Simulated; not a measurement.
For chalcopyrite CdSnP₂, PBE (PAW) gives:

```
Property                              Result
------------------------------  ------------
equilibrium lattice constant a       5.979 Å
c axis length                       11.722 Å
bulk modulus                        57.1 GPa
cohesive energy                 2.84 eV/atom
band gap                             0.25 eV
```

What does r²SCAN-D4 (plane waves, PAW) give for the same quantities?


- lattice constant a: 5.911 Å (drops by 1.1 %)
- lattice parameter c: 11.557 Å (decreases by 1.4 %)
- bulk modulus: 67.0 GPa (increases by 17 %)
- cohesive energy: 3.08 eV/atom (grows by 0.24 eV/atom)
- band gap: 0.84 eV (rises by 0.59 eV)

For comparison: band gap 1.17 eV (measured, temperature not stated, no zero-point or thermal correction, direct or pseudo-direct at Γ; as tabulated in Ghosh et al. (2024), arXiv:2401.16805).

Changes are worked out from the printed values.

Unless a cell is named, each level is at its own relaxed cell (PBE 26.19, r²SCAN-D4 25.24 Å³/atom).

Levels without +SOC leave out spin–orbit coupling, which shifts energies and cells of such heavy elements.

Spin–orbit coupling is included only where a level's name says +SOC; with heavier elements it mostly lowers gaps and can invert bands. Density-functional gaps are differences of (generalised) Kohn–Sham levels.

Caveats: the relaxation could not lower the start's symmetry, so the cell can be a saddle point above a distorted one (PBE, r²SCAN-D4). The program's density-functional and Hartree–Fock values are scalar-relativistic unless marked +SOC, with PAW data made under PBE.
